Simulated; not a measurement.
**C₃H₂O₃: Born-Oppenheimer dynamics**

What does C₃H₂O₃ do in its first 50 fs with a Nosé-Hoover thermostat, with the temperature set to 1500 K?

Computed with an electronic-structure code, Gaussian basis. Level: BLYP/def2-SVP with D3(BJ) dispersion.

### 1 The geometry

An earlier PBE0-D4 in a triple-zeta def2 set relaxation fixed the geometry.

SMILES `O=c1occo1`, 8 atoms, charge 0, spin multiplicity 1.

Atoms are counted from 1 here; the program's logs count them from 0.

Bond lengths: O1–C2 1.183 Å, C2–O3 1.360 Å, C2–O6 1.360 Å, O3–C4 1.372 Å, C4–C5 1.324 Å, C4–H7 1.075 Å, C5–O6 1.372 Å, C5–H8 1.075 Å. Angles: O1–C2–O3 126.1°, O1–C2–O6 126.1°, O3–C2–O6 107.9°, C2–O3–C4 107.4°, O3–C4–C5 108.6°, O3–C4–H7 117.9°, C5–C4–H7 133.5°, C4–C5–O6 108.6°, C4–C5–H8 133.5°, O6–C5–H8 117.9°, C2–O6–C5 107.4°.

### 2 The run

in.yaml reads:

```yaml
crystal:
  periodic: [false, false, false]
  atoms:
    - {symbol: O, position_ang: [-0.915329, -0.363615, 2.265744]}
    - {symbol: C, position_ang: [-0.473445, -0.193478, 1.181864]}
    - {symbol: O, position_ang: [-0.933958, -0.755734, 0.032109]}
    - {symbol: C, position_ang: [-0.145786, -0.299289, -0.993326]}
    - {symbol: C, position_ang: [0.768996, 0.515899, -0.492392]}
    - {symbol: O, position_ang: [0.585820, 0.598544, 0.864323]}
    - {symbol: H, position_ang: [-0.366206, -0.643400, -1.987765]}
    - {symbol: H, position_ang: [1.572107, 1.083873, -0.926357]}
basis:
  gaussian: {orbitals: def2-SVP}
hamiltonian: {xc: {name: BLYP}, dispersion: d3bj}
md: {timestep: 1 fs, n_steps: 50, ensemble: nvt_nose_hoover, temperature: 1500, initial_velocities: maxwell_boltzmann, seed: 13}
```

Run with:

```sh
> dft run in.yaml --threads 4 --pin off --events-out ev --progress --plain --max-ram 10444MiB
```

Standard output, shortened:

```text
Functional definition: BLYP
  name "BLYP"
  cite "Becke, Phys. Rev. A 38, 3098 (1988) doi:10.1103/PhysRevA.38.3098"
  cite "Lee, Yang & Parr, Phys. Rev. B 37, 785 (1988) doi:10.1103/PhysRevB.37.785"
[...]
1019 factors; their error is unknown
[...]
mean field -9275.03931459 eV, -340.8514079636 hartree, gradient 5.3e-5 eV, S^2 0.000000; 0 other end points of the search recorded, 0 dependent functions left out
[...]
reference -9275.03955418 eV, -340.8514167684 hartree; 22, 22 occupied and 72, 72 virtual orbitals, 1019 factors
md step     0: t =     0.00 fs  T =  1500.0 K  F+E_penalty+E_count = -9275.36090213 eV  E_kin = 1.163340 eV  conserved = -9274.19756214 eV  (28 SCF iters)
[...]
md step    12: t =    12.00 fs  T =   460.0 K  F+E_penalty+E_count = -9274.54467851 eV  E_kin = 0.356765 eV  conserved = -9274.18954841 eV  (34 SCF iters, 3 dispersion substeps)
[...]
md step    24: t =    24.00 fs  T =  1013.4 K  F+E_penalty+E_count = -9274.96229450 eV  E_kin = 0.785984 eV  conserved = -9274.19046668 eV  (33 SCF iters, 3 dispersion substeps)
[...]
md step    36: t =    36.00 fs  T =   638.3 K  F+E_penalty+E_count = -9274.65077413 eV  E_kin = 0.495052 eV  conserved = -9274.19000192 eV  (31 SCF iters, 3 dispersion substeps)
[...]
md step    48: t =    48.00 fs  T =  1181.7 K  F+E_penalty+E_count = -9275.03937138 eV  E_kin = 0.916450 eV  conserved = -9274.19227173 eV  (33 SCF iters, 3 dispersion substeps)
[...]
md step    49: t =    49.00 fs  T =  1102.6 K  F+E_penalty+E_count = -9274.97321513 eV  E_kin = 0.855169 eV  conserved = -9274.19143633 eV  (33 SCF iters, 3 dispersion substeps)
[...]
md step    50: t =    50.00 fs  T =   995.3 K  F+E_penalty+E_count = -9274.88292952 eV  E_kin = 0.771892 eV  conserved = -9274.18819385 eV  (32 SCF iters, 3 dispersion substeps)
Total energy: -9274.88317973 eV, -340.8456701135 hartree
Atom 0 at    -0.920847    -0.268800     2.329133 Å, force    -1.053237    -1.124683     1.648750 eV/Å
Atom 1 at    -0.456311    -0.285586     1.254398 Å, force     1.046605     1.803357    -4.081585 eV/Å
Atom 2 at    -0.947922    -0.836157    -0.045481 Å, force     0.483080     0.232692     2.147310 eV/Å
Atom 3 at    -0.153776    -0.320484    -1.038957 Å, force     1.998760     2.542267     2.142155 eV/Å
Atom 4 at     0.778579     0.605817    -0.498828 Å, force    -1.368185    -1.977246    -0.986847 eV/Å
Atom 5 at     0.596172     0.582294     0.859754 Å, force     0.030413    -0.461321     0.937946 eV/Å
Atom 6 at    -0.531387    -0.455715    -2.007880 Å, force    -0.257240    -0.494422    -1.810291 eV/Å
Atom 7 at     1.659060     1.204328    -0.852204 Å, force    -0.880197    -0.520644     0.002563 eV/Å
Dipole moment:     0.285777     0.115757    -0.636061 e Å
```

It took 38 s on 4 threads of Arm Neoverse V2, shared host.

### 3 Frames and traces

Every 4 steps, with energies from the start:

| time (fs) | T (K) | potential (meV) | conserved (meV) | C2–O6 (Å) |
| --- | --- | --- | --- | --- |
| 0.0 | 1500 | 0.0 | 0.00 | 1.360 |
| 4.0 | 1130 | 293.8 | 6.89 | 1.348 |
| 8.0 | 566 | 735.5 | 10.74 | 1.386 |
| 12.0 | 460 | 816.2 | 8.01 | 1.458 |
| 16.0 | 528 | 766.1 | 8.82 | 1.516 |
| 20.0 | 964 | 429.2 | 5.87 | 1.535 |
| 24.0 | 1013 | 398.6 | 7.09 | 1.524 |
| 28.0 | 859 | 524.9 | 6.59 | 1.497 |
| 32.0 | 748 | 616.7 | 5.99 | 1.451 |
| 36.0 | 638 | 710.1 | 7.56 | 1.372 |
| 40.0 | 674 | 692.8 | 10.92 | 1.298 |
| 44.0 | 1102 | 367.5 | 5.99 | 1.304 |
| 48.0 | 1182 | 321.5 | 5.29 | 1.380 |

Positions (Å) and forces (eV/Å) at 50.0 fs:

```xyz
8

O    -0.921   -0.269    2.329   -1.053   -1.125    1.649
C    -0.456   -0.286    1.254    1.047    1.803   -4.082
O    -0.948   -0.836   -0.045    0.483    0.233    2.147
C    -0.154   -0.320   -1.039    1.999    2.542    2.142
C     0.779    0.606   -0.499   -1.368   -1.977   -0.987
O     0.596    0.582    0.860    0.030   -0.461    0.938
H    -0.531   -0.456   -2.008   -0.257   -0.494   -1.810
H     1.659    1.204   -0.852   -0.880   -0.521    0.003
```

### 4 Outcome

| quantity | value |
| --- | --- |
| length | 50 steps of 1.0 fs |
| temperature, first and last frame | 1500, 995 K |
| temperature, second half | mean 872 K, from 632 to 1215 K |
| swing of the potential | 843 meV |
| largest change of the conserved energy | 10.96 meV |
| range of C2–O6 | 1.289 to 1.535 Å |

From 1500 K at the start the temperature swings between 428 and 1502 K: with 8 atoms it has no steady value yet; starting near a minimum, about half of the kinetic energy flows into the potential. The conserved energy moves by 10.96 meV, 1.3 % of the potential's swing, so the step is short enough for this stretch. C2–O6 swings most, by 0.25 Å; no bond breaks. A run of 50 fs gives no averages.
